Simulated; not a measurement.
**SiH4 (singlet): one geometry, many settings at scale of all distances = 1.000**

What do other methods and options give for SiH4 (singlet) at this geometry, and how long do they take?

Computed with an electronic-structure code, Gaussian basis. Level: the settings change from run to run.

13 further runs of the same task are left out: 2 for a known fault of the program, 8 that didn't finish, 3 set aside as unsound or not needed.

**1. What is computed**

The geometry derives from a PBE0/def2-TZVP stationary point (not a proven minimum). All distances are scaled together.

5 atoms, charge 0, spin multiplicity 1.

Atoms are counted from 1 here; the program's logs count them from 0.

Bond lengths: Si1–H2 1.485 Å, Si1–H3 1.485 Å, Si1–H4 1.485 Å, Si1–H5 1.485 Å. Angles: H2–Si1–H3 109.5°, H2–Si1–H4 109.5°, H2–Si1–H5 109.5°, H3–Si1–H4 109.5°, H3–Si1–H5 109.5°, H4–Si1–H5 109.5°.

**2. NEVPT2(2,8)/6-31G**

File in.yaml:

```yaml
crystal:
  periodic: [false, false, false]
  atoms:
    - {symbol: Si, position_ang: [0.000000, 0.000000, 0.000000]}
    - {symbol: H, position_ang: [0.855850, 0.858745, 0.856831]}
    - {symbol: H, position_ang: [-0.859551, -0.854424, 0.857445]}
    - {symbol: H, position_ang: [-0.854730, 0.855535, -0.861149]}
    - {symbol: H, position_ang: [0.858431, -0.859856, -0.853127]}
basis:
  gaussian: {orbitals: 6-31G, fitting: {mean_field: def2-universal-jkfit}}
correlation: {method: sc_nevpt2, electrons: valence, active_space: {window: {electrons: 2, orbitals: 8}, states: [{multiplicity: 1, weights: [0.5, 1, 0.5]}]}}
scf: {lower_state_search: light}
```

Launch:

```bash
> dft run in.yaml --threads 1 --pin off --events-out ev --progress --plain --max-ram 2393MiB
```

Log:

```text
Functional definition: HF
  name "HF"
  cite "Fock, Z. Phys. 61, 126 (1930) doi:10.1007/BF01340294"
  parent pbe
  exchange = exact_x
  correlation = 0
200 factors; integrals over basis functions are off by at most 8.1e-2 eV
mean field evaluation 1: about -7922.9444 eV, gradient 7.3e0 eV
mean field evaluation 2: about -7923.2248 eV, gradient 1.7e0 eV
mean field evaluation 4: about -7923.2441 eV, gradient 1.8e-1 eV
mean field evaluation 8: about -7923.2443 eV, gradient 9.0e-7 eV
mean field -7923.24429958 eV, -291.1738574415 hartree, gradient 9.0e-7 eV, S^2 0.000000; 0 other end points of the search recorded, 0 dependent functions left out
reference -7923.24429958 eV, -291.1738574415 hartree; 9, 9 occupied and 12, 12 virtual orbitals, 200 factors
state -7923.56248890 eV, -291.1855506837 hartree
state -7912.55135683 eV, -290.7808990434 hartree
state -7912.51133939 eV, -290.7794284297 hartree
state -7923.56248890 eV, -291.1855506837 hartree; corrected -7924.96270766 eV, -291.2370077740 hartree
state -7912.55135683 eV, -290.7808990434 hartree; corrected -7914.04528140 eV, -290.8357997590 hartree
state -7912.51133939 eV, -290.7794284297 hartree; corrected -7914.00643354 eV, -290.8343721265 hartree
1 active orbitals were swapped for others, from the solution at -7915.29413218 eV, -290.8816941787 hartree to that at -7915.29413264 eV, -290.8816941956 hartree; typed "places" are swapped only where nearly empty or full, and so, without "given_window_search", are "orbital_numbers", "shells" and a window whose orbitals a file names under [Active]
Total energy: -7916.76492600 eV, -290.9357448546 hartree
```

It took 3 s on 1 thread of Intel Xeon 6975P-C, shared host.

From the report: 40 determinants; active occupations (of the averaged states) 1.23, 0.50, 0.25, 0.02, 0.00, 0.00, 0.00, 0.00.

**3. CCSDT(Q) on RHF/def2-SVP**

File in.yaml:

```yaml
crystal:
  periodic: [false, false, false]
  atoms:
    - {symbol: Si, position_ang: [0.000000, 0.000000, 0.000000]}
    - {symbol: H, position_ang: [0.855850, 0.858745, 0.856831]}
    - {symbol: H, position_ang: [-0.859551, -0.854424, 0.857445]}
    - {symbol: H, position_ang: [-0.854730, 0.855535, -0.861149]}
    - {symbol: H, position_ang: [0.858431, -0.859856, -0.853127]}
basis:
  gaussian: {orbitals: def2-SVP}
magnetization: {spin_polarized: false}
correlation: {method: ccsdt_q, electrons: outside_noble_gas}
scf: {omitted_lower_state_checks: [cluster_reference]}
```

Same command.

Log, cut to the lines that bear on the results:

```text
Functional definition: HF
  name "HF"
  cite "Fock, Z. Phys. 61, 126 (1930) doi:10.1007/BF01340294"
  parent pbe
[...]
642 factors; integrals over basis functions are off by at most 2.5e-7 eV
[...]
mean field -7922.70153393 eV, -291.1539111719 hartree, gradient 4.6e-7 eV, S^2 0.000000; 0 other end points of the search recorded, 0 dependent functions left out
5 core orbitals not correlated: weight in the atoms' cores, before any rotation towards them, 1.000 or more for the frozen orbitals, at most 0.000 for the correlated occupied ones
reference -7922.70153393 eV, -291.1539111719 hartree; 4, 4 occupied and 29, 29 virtual orbitals, 642 factors
second order -3.14454197 eV of doubles, -0.00000000 eV of singles
cycle   1  -3.74808034 eV  change   -6.0e-1 eV  update   5.7e-2
[...]
cycle  10  -4.04164310 eV  change    1.3e-7 eV  update   6.4e-7
perturbative correction -0.00135757 eV, -0.0000498898 hartree
Total energy: -7926.74453460 eV, -291.3024887060 hartree
Checks for a lower state left out: cluster_reference
```

Run time: 0.87 s. Hardware: 1 thread of Intel Xeon 6975P-C, shared host.

From the report: correlation -4.0430 eV; T1 0.010; largest double amplitude 0.04.

**4. CCSD on UHF/6-31G**

in.yaml: that of step 3 with these lines changed.

```diff
@@ -9,5 +9,5 @@
 basis:
-  gaussian: {orbitals: def2-SVP}
-magnetization: {spin_polarized: false}
-correlation: {method: ccsdt_q, electrons: outside_noble_gas}
+  gaussian: {orbitals: 6-31G}
+magnetization: {spin_polarized: true, initial_magnetization: 0}
+correlation: {method: ccsd, electrons: valence}
 scf: {omitted_lower_state_checks: [cluster_reference]}
```

Same command.

Log, cut to the lines that bear on the results:

```text
Functional definition: HF
  name "HF"
  cite "Fock, Z. Phys. 61, 126 (1930) doi:10.1007/BF01340294"
  parent pbe
[...]
268 factors; integrals over basis functions are off by at most 1.8e-4 eV
[...]
mean field -7923.24408500 eV, -291.1738495560 hartree, gradient 2.1e-6 eV, S^2 0.000000; 0 other end points of the search recorded, 0 dependent functions left out
5 core orbitals not correlated: weight in the atoms' cores, before any rotation towards them, 1.000 or more for the frozen orbitals, at most 0.000 for the correlated occupied ones
reference -7923.24408500 eV, -291.1738495560 hartree; 4, 4 occupied and 12, 12 virtual orbitals, 268 factors
second order -1.67405679 eV of doubles, -0.00000000 eV of singles
cycle   1  -2.10290717 eV  change   -4.3e-1 eV  update   5.2e-2
[...]
cycle   8  -2.31172156 eV  change    4.8e-6 eV  update   1.8e-6
Total energy: -7925.55580656 eV, -291.2588037564 hartree
Checks for a lower state left out: cluster_reference
```

It took 0.21 s on 1 thread of Intel Xeon 6975P-C, shared host.

From the report: ⟨S²⟩ of the determinant 0.000 (pure singlet: 0.00); correlation -2.3117 eV; T1 0.008; largest double amplitude 0.04.

**5. MRCISD+Q(relaxed)(4,3)/6-31G**

in.yaml: that of step 4 with these lines changed.

```diff
@@ -10,4 +10,3 @@
   gaussian: {orbitals: 6-31G}
-magnetization: {spin_polarized: true, initial_magnetization: 0}
-correlation: {method: ccsd, electrons: valence}
-scf: {omitted_lower_state_checks: [cluster_reference]}
+correlation: {method: fic_mrcisd_q_relaxed, electrons: all, active_space: {window: {electrons: 4, orbitals: 3}}}
+scf: {lower_state_search: light}
```

Launched as before.

Log, cut to the lines that bear on the results:

```text
Functional definition: HF
  name "HF"
  cite "Fock, Z. Phys. 61, 126 (1930) doi:10.1007/BF01340294"
  parent pbe
[...]
268 factors; integrals over basis functions are off by at most 1.8e-4 eV
[...]
mean field -7923.24408500 eV, -291.1738495560 hartree, gradient 1.4e-6 eV, S^2 0.000000; 0 other end points of the search recorded, 0 dependent functions left out
reference -7923.24408500 eV, -291.1738495560 hartree; 9, 9 occupied and 12, 12 virtual orbitals, 268 factors
state -7923.65643341 eV, -291.1890030807 hartree
contracted CI cycle   1: correlation 0.00000000 eV, 0.0000000000 hartree, residual 1.05e1 eV
contracted CI cycle   2: correlation -1.86213025 eV, -0.0684320245 hartree, residual 2.38e0 eV
contracted CI cycle   3: correlation -1.93076636 eV, -0.0709543550 hartree, residual 6.39e-1 eV
contracted CI cycle   4: correlation -1.93614805 eV, -0.0711521283 hartree, residual 1.70e-1 eV
contracted CI cycle   5: correlation -1.93655892 eV, -0.0711672277 hartree, residual 5.24e-2 eV
contracted CI cycle   6: correlation -1.93660735 eV, -0.0711690073 hartree, residual 1.50e-2 eV
contracted CI cycle   7: correlation -1.93661106 eV, -0.0711691437 hartree, residual 4.70e-3 eV
contracted CI cycle   8: correlation -1.93661141 eV, -0.0711691567 hartree, residual 1.50e-3 eV
state -7923.65643341 eV, -291.1890030807 hartree; corrected -7925.68575276 eV, -291.2635791910 hartree
Total energy: -7925.68575276 eV, -291.2635791910 hartree
```

Run time: 0.51 s. Hardware: 1 thread of Intel Xeon 6975P-C, shared host.

From the report: 9 determinants; active occupations 2.00, 1.98, 0.02.

**6. BCCD(T) on UHF/def2-SVPD**

in.yaml: that of step 5 with these lines changed.

```diff
@@ -9,4 +9,5 @@
 basis:
-  gaussian: {orbitals: 6-31G}
-correlation: {method: fic_mrcisd_q_relaxed, electrons: all, active_space: {window: {electrons: 4, orbitals: 3}}}
-scf: {lower_state_search: light}
+  gaussian: {orbitals: def2-SVPD}
+magnetization: {spin_polarized: true, initial_magnetization: 0}
+correlation: {method: bccd_t, electrons: outside_noble_gas}
+accuracy: high
```

Same command.

Log, cut to the lines that bear on the results:

```text
Functional definition: HF
  name "HF"
  cite "Fock, Z. Phys. 61, 126 (1930) doi:10.1007/BF01340294"
  parent pbe
[...]
1112 factors; integrals over basis functions are off by at most 3.3e-9 eV
[...]
mean field -7922.76262772 eV, -291.1561563274 hartree, gradient 1.3e-8 eV, S^2 0.000000; 0 other end points of the search recorded, 0 dependent functions left out
5 core orbitals not correlated: weight in the atoms' cores, before any rotation towards them, 1.000 or more for the frozen orbitals, at most 0.000 for the correlated occupied ones
reference -7922.76262772 eV, -291.1561563274 hartree; 4, 4 occupied and 47, 47 virtual orbitals, 1112 factors
second order -3.29169510 eV of doubles, -0.00000000 eV of singles
cycle   1  -3.92459079 eV  change   -6.3e-1 eV  update   5.5e-2
[...]
cycle  18  -4.13848349 eV  change  -2.5e-10 eV  update  2.9e-10
perturbative correction -0.08087737 eV, -0.0029721885 hartree
Total energy: -7926.98198858 eV, -291.3112149788 hartree
```

It took 3 s on 1 thread of Intel Xeon 6975P-C, shared host; peak memory 0.33 GiB.

From the report: ⟨S²⟩ of the determinant 0.000 (pure singlet: 0.00); correlation -4.2194 eV; largest double amplitude 0.02.

**7. The runs in one table**

Where basis and cores are those of an earlier FCI/6-31G run (-7925.5878 eV), and the state is the same kind, the miss against it is given.

```
                                     level         correlated  functions  energy (eV)  from FCI (meV)    time
NEVPT2(2,8)/6-31G (mean of several states)            valence         21   -7916.7649                     3 s
                  CCSDT(Q) on RHF/def2-SVP  outside noble gas         38   -7926.7445                  0.87 s
                         CCSD on UHF/6-31G            valence         21   -7925.5558            32.0  0.21 s
              MRCISD+Q(relaxed)(4,3)/6-31G                all         21   -7925.6858                  0.51 s
                  BCCD(T) on UHF/def2-SVPD  outside noble gas         56   -7926.9820                     3 s
```

**8. What came out**

```
quantity                          value
    runs                              5
quickest      CCSD on UHF/6-31G, 0.21 s
 slowest  BCCD(T) on UHF/def2-SVPD, 3 s
```

What this shows: Total energies in different bases, with other cores or another treatment of relativity can't be set against each other. BCCD(T) on UHF/def2-SVPD took 14 times as long as CCSD on UHF/6-31G; the jobs differ in more than the method.
